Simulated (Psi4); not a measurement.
# NO2 (nitrogen dioxide) at UHF/cc-pVTZ

What is the energy change on altering one bond length of NO2 (nitrogen dioxide) at UHF/cc-pVTZ? 

The results are computed with Psi4 1.11.

2 further runs of the same task are left out: 1 that didn't finish, 1 set aside as unsound or not needed.

**Measured values to compare with.**

From NIST CCCBDB, for the gas: dipole moment 0.32 D.

The runs below are set against these values where they give the same quantity.

## 1. The molecule

NO2: 3 atoms, total charge 0, spin state doublet. As SMILES, `[O]N=O`. Geometry: relaxed at PBE0-D4/def2-TZVP.

Bond lengths: O1–N2 1.183 Å, N2–O3 1.183 Å. Angles: O1–N2–O3 134.8°.

## 2. Energy and gradient at UHF/cc-pVTZ

no2.inp

```
memory 2200 mb

molecule {
  0 2
  O      0.209760    -1.082190     0.000620
  N     -0.265470    -0.009110    -0.145890
  O      0.055690     1.091300     0.145270
  symmetry c1
}

set {
  basis cc-pVTZ
  reference uhf
  puream true
  e_convergence 1e-09
  d_convergence 1e-08
  scf_type pk
  maxiter 100
}

e_tot, wfn = gradient('scf', return_wfn=True)
oeprop(wfn, 'LOWDIN_CHARGES', 'QUADRUPOLE', 'WIBERG_LOWDIN_INDICES', title='SCF')
```

Started as:

```bash
$ psi4 no2.inp no2.out -n 1
```

no2.out:

```text
[...]
  Running in c1 symmetry.
[...]
  Nuclear repulsion =   65.620562169471711
[...]
  Multiplicity = 2
[...]
  Nalpha       = 12
  Nbeta        = 11
[...]
    Number of basis functions: 90
[...]
   @UHF iter   1:  -204.01046997759533   -4.60958e-01   5.85975e-03 DIIS/ADIIS
[...]
   @UHF iter  16:  -204.11274469375431   -7.58860e-12   6.49892e-09 DIIS
[...]
   @S^2 Observed:                7.691570219E-01
[...]
    Orbital Energies [Eh]
    ---------------------
    Alpha Occupied:
       1A    -20.683120     2A    -20.683070     3A    -15.874976
       4A     -1.687416     5A     -1.505309     6A     -0.967369
       7A     -0.839460     8A     -0.805923     9A     -0.770681
      10A     -0.596586    11A     -0.528700    12A     -0.497007
    Alpha Virtual:
      13A      0.085394    14A      0.377602    15A      0.429221
      16A      0.540748    17A      0.565694    18A      0.592989
      19A      0.670245    20A      0.734883    21A      0.779439
      22A      0.795025    23A      0.819505    24A      0.845937
      25A      0.848716    26A      1.120579    27A      1.121781
[...]
  @UHF Final Energy:  -204.11274469375431
   => Energetics <=
    Nuclear Repulsion Energy =             65.6205621694717109
    One-Electron Energy =                -409.5949572181635858
    Two-Electron Energy =                 139.8616503549375523
    Total Energy =                       -204.1127446937543084
  UHF NO Occupations:
  HONO-2 :   10  A 1.9969964
  HONO-1 :   11  A 1.9946319
[...]
  -Total Gradient:
     Atom            X                  Y                   Z
    ------   -----------------  -----------------  -----------------
       1        0.024418931030    -0.048031883143     0.000000000000
       2       -0.045896496316    -0.001389839384     0.000000000000
       3        0.021477565285     0.049421722527    -0.000000000000
[...]
 Multipole Moments:
 ------------------------------------------------------------------------------------
     Multipole            Electronic (a.u.)      Nuclear  (a.u.)        Total (a.u.)
 ------------------------------------------------------------------------------------
 L = 1.  Multiply by 2.5417464519 to convert [e a0] to [Debye]
 Dipole X            :         -0.2686503            0.0022473           -0.2664030
 Dipole Y            :         -0.0081251            0.0000679           -0.0080573
 Dipole Z            :          0.0000000            0.0000000            0.0000000
 Magnitude           :                                                    0.2665248
 L = 2.  Multiply by 1.3450342976 to convert [e a0^2] to [Debye ang]
 Quadrupole XX       :        -14.9841894            3.6520671          -11.3321223
 Quadrupole XY       :          2.0184787           -1.9466938            0.0717849
[...]
```

Wall time 12 s (1 thread of Intel Xeon Platinum 8259CL at 2.50GHz (Skylake/Cascade Lake), shared host); peak memory 0.35 GiB.

## 3. The distorted shape at the same level

input.json

```json
{
 "schema_name": "qcschema_input",
 "schema_version": 1,
 "molecule": {
  "schema_name": "qcschema_molecule",
  "schema_version": 2,
  "symbols": ["O", "N", "O"],
  "geometry": [0.21433463, -2.66882808, -0.16387705, -0.68371992, -0.64100077, -0.44074082, 0.10523885, 2.06225812, 0.27452051],
  "molecular_charge": 0,
  "molecular_multiplicity": 2,
  "fix_symmetry": "c1"
 },
 "driver": "gradient",
 "model": {
  "method": "scf",
  "basis": "cc-pVTZ"
 },
 "keywords": {
  "reference": "uhf",
  "puream": true,
  "e_convergence": 1e-09,
  "d_convergence": 1e-06,
  "scf_type": "pk",
  "maxiter": 150,
  "level_shift": 0.3,
  "level_shift_cutoff": 1e-09,
  "scf_properties": ["MAYER_INDICES", "QUADRUPOLE", "WIBERG_LOWDIN_INDICES"]
 }
}
```

Started as:

```bash
$ psi4 --qcschema input.json -n 1 --memory 2200MB
```

stdout:

```text
[...]
  Running in c1 symmetry.
[...]
  Nuclear repulsion =   57.796282827446461
[...]
  Multiplicity = 2
[...]
  Nalpha       = 12
  Nbeta        = 11
[...]
    Number of basis functions: 90
[...]
   @UHF iter   1:  -203.80095965222992   -9.99668e-01   7.46209e-03 ADIIS/DIIS/SHIFT
[...]
   @UHF iter  56:  -204.04568067908554   -4.90360e-10   1.19753e-07 DIIS/SHIFT
[...]
   @S^2 Observed:                1.077114611E+00
[...]
    Orbital Energies [Eh]
    ---------------------
    Alpha Occupied:
       1A    -20.722979     2A    -20.672850     3A    -15.833374
       4A     -1.621382     5A     -1.363588     6A     -0.982053
       7A     -0.779044     8A     -0.766947     9A     -0.697373
      10A     -0.611693    11A     -0.547367    12A     -0.474832
    Alpha Virtual:
      13A      0.361716    14A      0.481775    15A      0.695709
      16A      0.867642    17A      0.877770    18A      0.913967
      19A      0.964489    20A      1.043946    21A      1.055406
      22A      1.094085    23A      1.099181    24A      1.148092
      25A      1.154442    26A      1.411243    27A      1.422383
[...]
  @UHF Final Energy:  -204.04568067908554
   => Energetics <=
    Nuclear Repulsion Energy =             57.7962828274464613
    One-Electron Energy =                -394.4236398780312243
    Two-Electron Energy =                 132.5816763714992135
    Total Energy =                       -204.0456806790855353
  UHF NO Occupations:
  HONO-2 :   10  A 1.9264973
  HONO-1 :   11  A 1.9085653
[...]
 Multipole Moments:
 ------------------------------------------------------------------------------------
     Multipole            Electronic (a.u.)      Nuclear  (a.u.)        Total (a.u.)
 ------------------------------------------------------------------------------------
 L = 1.  Multiply by 2.5417464519 to convert [e a0] to [Debye]
 Dipole X            :         -0.0366626            0.0025599           -0.0341027
 Dipole Y            :         -0.3950578            0.0008877           -0.3941701
 Dipole Z            :         -0.0000000           -0.0000000           -0.0000000
 Magnitude           :                                                    0.3956426
 L = 2.  Multiply by 1.3450342976 to convert [e a0^2] to [Debye ang]
 Quadrupole XX       :        -16.3730882            4.7105440          -11.6625442
 Quadrupole XY       :         -3.5297432            3.7879768            0.2582336
[...]
  -Total Gradient:
     Atom            X                  Y                   Z
    ------   -----------------  -----------------  -----------------
       1        0.011689359660    -0.112219634457     0.000000000000
       2       -0.010318340341     0.038984519471    -0.000000000000
       3       -0.001371019320     0.073235114986    -0.000000000000
[...]
```

The result, in JSON:

```text
{
 "driver": "gradient",
 "model": {
  "method": "scf",
  "basis": "cc-pVTZ"
 },
 "success": true,
 "return_result": [0.011689359659911858, -0.11221963445690997, 6.070852433518426e-16, -0.010318340340741916, 0.038984519470718126, -3.402217766963794e-16, -0.0013710193196771192, 0.07323511498612778, -2.6686346665446923e-16],
 "properties": {
  "calcinfo_nbasis": 90,
  "calcinfo_nmo": 90,
  "calcinfo_nalpha": 12,
  "calcinfo_nbeta": 11,
  "calcinfo_natom": 3,
  "nuclear_repulsion_energy": 57.79628282744646,
  "return_energy": -204.04568067908554,
  "return_gradient": [0.011689359659911858, -0.11221963445690997, 6.070852433518426e-16, -0.010318340340741916, 0.038984519470718126, -3.402217766963794e-16, -0.0013710193196771192, 0.07323511498612778, -2.6686346665446923e-16],
  "scf_one_electron_energy": -394.4236398780312,
  "scf_two_electron_energy": 132.5816763714992,
  "scf_dipole_moment": [-0.034102671477805935, -0.3941701320500267, -7.780996315723989e-15],
  "scf_total_energy": -204.04568067908554,
  "scf_total_gradient": [0.011689359659911858, -0.11221963445690997, 6.070852433518426e-16, -0.010318340340741916, 0.038984519470718126, -3.402217766963794e-16, -0.0013710193196771192, 0.07323511498612778, -2.6686346665446923e-16],
  "scf_iterations": 56
 }
}
```

Wall time 15 s (1 thread of Intel Xeon Platinum 8259CL at 2.50GHz (Skylake/Cascade Lake), shared host); peak memory 0.34 GiB.

## 4. What came out

At UHF/cc-pVTZ:

```
                                                         quantity          value
                                        first shape: total energy  -204.11274 Eh
                                       first shape: dipole moment         0.68 D
                  first shape: HOMO energy (highest over α and β)      -13.51 eV
                   first shape: LUMO energy (lowest over α and β)        1.24 eV
                                                first shape: ⟨S²⟩          0.769
                            first shape: largest force on an atom     2.771 eV/Å
                                    distorted shape: total energy  -204.04568 Eh
                                   distorted shape: dipole moment         1.01 D
              distorted shape: HOMO energy (highest over α and β)      -12.92 eV
                                            distorted shape: ⟨S²⟩          1.077
                        distorted shape: largest force on an atom     5.802 eV/Å
energy change with the N2–O3 bond stretched from 1.183 to 1.538 Å       1.825 eV
```

**Reading.** With the N2–O3 bond stretched from 1.183 to 1.538 Å the energy rises by 1.82 eV (176 kJ/mol). The first shape isn't relaxed at this level, so the change isn't measured from a minimum. The largest force (first shape) is 2.77 eV/Å: the shape isn't a stationary point for this species at this level. Experiment gives 0.32 D for the dipole moment (NIST CCCBDB), so the computed value is 0.36 D (112 %) too high. ⟨S²⟩ (distorted shape) is 1.08 where a pure doublet has 0.75: the reference is spin-contaminated.
